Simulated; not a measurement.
# SiO2 (triplet): the correlation ladder at a displaced geometry (v1), cc-pVDZ

Aim: climb from Hartree-Fock through coupled cluster and multireference methods for SiO2 (triplet) at one geometry and basis, and see what each rung misses.

The runs use an electronic-structure code, Gaussian basis; cc-pVDZ, core rule «outside noble gas», up to 7 orbitals frozen.

Plan: UHF; CCSD(T) on ROHF; CCSD(T) on UHF; BCCD(T) on ROHF; CISD as a restricted active space (open shells left free, so some higher excitations enter); CCSDT(Q) on ROHF; CCSDT(Q) on UHF; CASSCF and MRCISD+Q, 12 electrons in 10 orbitals; CASSCF and NEVPT2, 12 electrons in 10 orbitals.

22 further runs of the same task are left out: 12 that didn't finish, 10 set aside as unsound or not needed. Runs told in other sessions of the task aren't counted.

### Step 1. The system

The geometry is a PBE0/def2-TZVP stationary point (not a proven minimum) with its atoms shifted at random (size 0.040 Å).

3 atoms, charge 0, spin multiplicity 3.

Atoms are counted from 1 here; the program's logs count them from 0.

Bond lengths: Si1–O2 1.578 Å, Si1–O3 1.560 Å. Angles: O2–Si1–O3 110.1°.

In the tables R marks a restricted open-shell determinant and U an unrestricted one; 'valence' is the active space of 12 electrons in 10 orbitals; energies count from the table's Hartree-Fock row.

### Step 2. UHF

Contents of in.yaml:

```yaml
crystal:
  periodic: [false, false, false]
  atoms:
    - {symbol: Si, position_ang: [-0.012328, -0.478417, 0.017287]}
    - {symbol: O, position_ang: [-0.013161, 0.390254, -1.300409]}
    - {symbol: O, position_ang: [0.034803, 0.449564, 1.270064]}
basis:
  gaussian: {orbitals: cc-pVDZ}
magnetization: {spin_polarized: true, initial_magnetization: 2}
hamiltonian: {xc: hf}
output: {orbitals: {seedname: orbitals}}
```

On the command line:

```bash
> dft run in.yaml --threads 1 --pin off --events-out ev --progress --plain --max-ram 2393MiB
```

Log:

```text
Functional definition: HF
  name "HF"
  cite "Fock, Z. Phys. 61, 126 (1930) doi:10.1007/BF01340294"
  parent pbe
  exchange = exact_x
  correlation = 0
443 factors; integrals over basis functions are off by at most 3.6e-4 eV
mean field evaluation 1: about -11930.4779 eV, gradient 2.5e1 eV
mean field evaluation 2: about -11930.5281 eV, gradient 2.5e1 eV
mean field evaluation 4: about -11933.8960 eV, gradient 3.1e0 eV
mean field evaluation 8: about -11934.2817 eV, gradient 1.4e0 eV
mean field evaluation 16: about -11934.7317 eV, gradient 2.7e-2 eV
mean field evaluation 32: about -11934.6444 eV, gradient 3.2e-1 eV
mean field evaluation 64: about -11934.6987 eV, gradient 3.6e-1 eV
mean field evaluation 96: about -11934.7295 eV, gradient 1.7e-1 eV
mean field evaluation 128: about -11933.9203 eV, gradient 1.1e0 eV
mean field evaluation 160: about -11933.9926 eV, gradient 2.0e-4 eV
mean field -11934.73171321 eV, -438.5933008086 hartree, gradient 6.6e-6 eV, S^2 2.028778; 3 other end points of the search recorded, 0 dependent functions left out
reference -11934.73171321 eV, -438.5933008086 hartree; 16, 14 occupied and 30, 32 virtual orbitals, 443 factors
Total energy: -11934.73171321 eV, -438.5933008086 hartree
```

Run time: 1.1 s. Hardware: 1 thread of Arm Neoverse V2, shared host.

From the report: ⟨S²⟩ of the determinant 2.029 (pure triplet: 2.00).

### Step 3. CCSD(T) on ROHF

Edit in.yaml of step 2 so:

```diff
@@ -8,4 +8,3 @@
   gaussian: {orbitals: cc-pVDZ}
-magnetization: {spin_polarized: true, initial_magnetization: 2}
-hamiltonian: {xc: hf}
-output: {orbitals: {seedname: orbitals}}
+magnetization: {spin_polarized: false, initial_magnetization: 2}
+correlation: {method: ccsd_t, electrons: outside_noble_gas}
```

Launched as before.

Log, cut to the lines that bear on the results:

```text
Functional definition: HF
  name "HF"
  cite "Fock, Z. Phys. 61, 126 (1930) doi:10.1007/BF01340294"
  parent pbe
[...]
443 factors; integrals over basis functions are off by at most 3.6e-4 eV
[...]
mean field -11934.41329480 eV, -438.5815991480 hartree, gradient 1.9e-6 eV, S^2 2.000000; 14 other end points of the search recorded, 0 dependent functions left out
[...]
determinant -11934.41329480 eV, -438.5815991480 hartree, with singles and doubles -11946.06108854 eV, -439.0096476727 hartree
determinant -11934.07916913 eV, -438.5693202561 hartree, with singles and doubles -11945.90820752 eV, -439.0040293989 hartree
determinant -11934.07150096 eV, -438.5690384560 hartree, with singles and doubles -11945.95265822 eV, -439.0056629322 hartree
determinant -11933.67404369 eV, -438.5544321709 hartree, with singles and doubles -11945.39166385 eV, -438.9850467692 hartree
[...]
determinant -11932.65529577 eV, -438.5169938753 hartree, with singles and doubles -11943.11188532 eV, -438.9012664537 hartree
determinant -11934.41329480 eV, -438.5815991480 hartree, with singles and doubles -11946.09096234 eV, -439.0107455148 hartree
determinant -11934.07916913 eV, -438.5693202561 hartree, with singles and doubles -11946.01511152 eV, -439.0079580486 hartree
determinant -11934.07150096 eV, -438.5690384560 hartree, with singles and doubles -11946.03763226 eV, -439.0087856704 hartree
[...]
7 core orbitals not correlated: weight in the atoms' cores, before any rotation towards them, 1.000 or more for the frozen orbitals, at most 0.000 for the correlated occupied ones
reference -11934.07916913 eV, -438.5693202561 hartree; 9, 7 occupied and 30, 32 virtual orbitals, 443 factors
second order -11.21827836 eV of doubles, -0.15811633 eV of singles
cycle   1  -11.93594433 eV  change   -1.9e-6 eV  update   4.8e-6
perturbative correction -0.52676265 eV, -0.0193581704 hartree
Total energy: -11946.54187611 eV, -439.0273162900 hartree
```

Wall time 11 s (1 thread of Arm Neoverse V2, shared host).

From the report: correlation -12.4627 eV; T1 0.078; largest double amplitude 0.08.

### Step 4. CCSD(T) on UHF

Edit in.yaml of step 3 so:

```diff
@@ -8,3 +8,3 @@
   gaussian: {orbitals: cc-pVDZ}
-magnetization: {spin_polarized: false, initial_magnetization: 2}
+magnetization: {spin_polarized: true, initial_magnetization: 2}
 correlation: {method: ccsd_t, electrons: outside_noble_gas}
```

Launched as before.

Log, cut to the lines that bear on the results:

```text
Functional definition: HF
  name "HF"
  cite "Fock, Z. Phys. 61, 126 (1930) doi:10.1007/BF01340294"
  parent pbe
[...]
443 factors; integrals over basis functions are off by at most 3.6e-4 eV
[...]
mean field -11934.73171321 eV, -438.5933008086 hartree, gradient 3.0e-6 eV, S^2 2.028778; 14 other end points of the search recorded, 0 dependent functions left out
determinant -11934.73171321 eV, -438.5933008086 hartree, with singles and doubles -11946.08607314 eV, -439.0105658400 hartree
determinant -11934.03353971 eV, -438.5676434060 hartree, with singles and doubles -11945.31919638 eV, -438.9823836389 hartree
determinant -11933.99258534 eV, -438.5661383607 hartree, with singles and doubles -11945.55819667 eV, -438.9911667373 hartree
determinant -11932.82659191 eV, -438.5232888925 hartree, with singles and doubles -11943.11520820 eV, -438.9013885673 hartree
determinant -11932.44781713 eV, -438.5093691757 hartree, with singles and doubles -11944.07111905 eV, -438.9365176428 hartree
determinant -11931.30701731 eV, -438.4674455559 hartree, with singles and doubles -11943.44049041 eV, -438.9133424678 hartree
determinant -11934.73171321 eV, -438.5933008086 hartree, with singles and doubles -11946.11326931 eV, -439.0115652807 hartree
determinant -11933.99258534 eV, -438.5661383607 hartree, with singles and doubles -11945.58125897 eV, -438.9920142613 hartree
7 core orbitals not correlated: weight in the atoms' cores, before any rotation towards them, 1.000 or more for the frozen orbitals, at most 0.000 for the correlated occupied ones
reference -11934.73171321 eV, -438.5933008086 hartree; 9, 7 occupied and 30, 32 virtual orbitals, 443 factors
second order -10.04624327 eV of doubles, -0.00000000 eV of singles
cycle   1  -11.38155928 eV  change   -3.2e-6 eV  update   3.3e-6
perturbative correction -0.41266531 eV, -0.0151651706 hartree
Total energy: -11946.52593780 eV, -439.0267305681 hartree
```

Run time: 9 s. Hardware: 1 thread of Arm Neoverse V2, shared host.

From the report: ⟨S²⟩ of the determinant 2.029 (pure triplet: 2.00); correlation -11.7942 eV; T1 0.078; largest double amplitude 0.10.

### Step 5. BCCD(T) on ROHF

Edit in.yaml of step 4 so:

```diff
@@ -8,3 +8,3 @@
   gaussian: {orbitals: cc-pVDZ}
-magnetization: {spin_polarized: true, initial_magnetization: 2}
-correlation: {method: ccsd_t, electrons: outside_noble_gas}
+magnetization: {spin_polarized: false, initial_magnetization: 2}
+correlation: {method: bccd_t, electrons: outside_noble_gas}
```

Same command.

Log, cut to the lines that bear on the results:

```text
Functional definition: HF
  name "HF"
  cite "Fock, Z. Phys. 61, 126 (1930) doi:10.1007/BF01340294"
  parent pbe
[...]
443 factors; integrals over basis functions are off by at most 3.6e-4 eV
[...]
mean field -11934.41329480 eV, -438.5815991480 hartree, gradient 1.9e-6 eV, S^2 2.000000; 14 other end points of the search recorded, 0 dependent functions left out
[...]
determinant -11934.41329480 eV, -438.5815991480 hartree, with singles and doubles -11946.06108854 eV, -439.0096476727 hartree
determinant -11934.07916913 eV, -438.5693202561 hartree, with singles and doubles -11945.90820752 eV, -439.0040293989 hartree
determinant -11934.07150096 eV, -438.5690384560 hartree, with singles and doubles -11945.95265822 eV, -439.0056629322 hartree
determinant -11933.67404369 eV, -438.5544321709 hartree, with singles and doubles -11945.39166385 eV, -438.9850467692 hartree
[...]
determinant -11934.41329480 eV, -438.5815991480 hartree, with singles and doubles -11946.09096234 eV, -439.0107455148 hartree
determinant -11934.07916913 eV, -438.5693202561 hartree, with singles and doubles -11946.01511152 eV, -439.0079580486 hartree
determinant -11934.07150096 eV, -438.5690384560 hartree, with singles and doubles -11946.03763226 eV, -439.0087856704 hartree
[...]
7 core orbitals not correlated: weight in the atoms' cores, before any rotation towards them, 1.000 or more for the frozen orbitals, at most 0.000 for the correlated occupied ones
reference -11934.07916913 eV, -438.5693202561 hartree; 9, 7 occupied and 30, 32 virtual orbitals, 443 factors
second order -11.21827836 eV of doubles, -0.15811633 eV of singles
cycle   1  -11.68371162 eV  change    2.5e-1 eV  update   1.1e-1
[...]
cycle  25  -11.91825265 eV  change    5.6e-6 eV  update   4.2e-6
perturbative correction -0.56915794 eV, -0.0209161685 hartree
Total energy: -11946.56657972 eV, -439.0282241309 hartree
```

Run time: 12 s. Hardware: 1 thread of Arm Neoverse V2, shared host.

From the report: correlation -12.4874 eV; largest double amplitude 0.09.

### Step 6. CISD as a restricted active space (open shells left free, so some higher excitations enter)

Edit in.yaml of step 5 so:

```diff
@@ -9,2 +9,2 @@
 magnetization: {spin_polarized: false, initial_magnetization: 2}
-correlation: {method: bccd_t, electrons: outside_noble_gas}
+correlation: {active_space: {ras: {orbitals: [7, 2, 30], electrons: 16, max_holes: 2, max_particles: 2}, fixed_orbitals: true}}
```

Same command.

Log:

```text
Functional definition: HF
  name "HF"
  cite "Fock, Z. Phys. 61, 126 (1930) doi:10.1007/BF01340294"
  parent pbe
  exchange = exact_x
  correlation = 0
443 factors; integrals over basis functions are off by at most 3.6e-4 eV
mean field evaluation 1: about -11930.2472 eV, gradient 3.3e1 eV
mean field evaluation 2: about -11930.2937 eV, gradient 3.3e1 eV
mean field evaluation 4: about -11933.3478 eV, gradient 3.4e0 eV
mean field evaluation 8: about -11934.0195 eV, gradient 2.1e0 eV
mean field evaluation 16: about -11934.0358 eV, gradient 3.1e0 eV
mean field evaluation 32: about -11933.9980 eV, gradient 2.5e0 eV
mean field evaluation 64: about -11933.8539 eV, gradient 5.2e0 eV
mean field evaluation 96: about -11934.0553 eV, gradient 1.5e0 eV
mean field -11934.41329480 eV, -438.5815991480 hartree, gradient 1.9e-6 eV, S^2 2.000000; 10 other end points of the search recorded, 0 dependent functions left out
reference -11934.41329480 eV, -438.5815991480 hartree; 16, 14 occupied and 30, 32 virtual orbitals, 443 factors
state -11944.53396341 eV, -438.9535268595 hartree
Total energy: -11944.53396341 eV, -438.9535268595 hartree
```

Run time: 6.5 s. Hardware: 1 thread of Arm Neoverse V2, shared host.

From the report: 193,043 determinants.

(Part 1 of 2 ends here.)
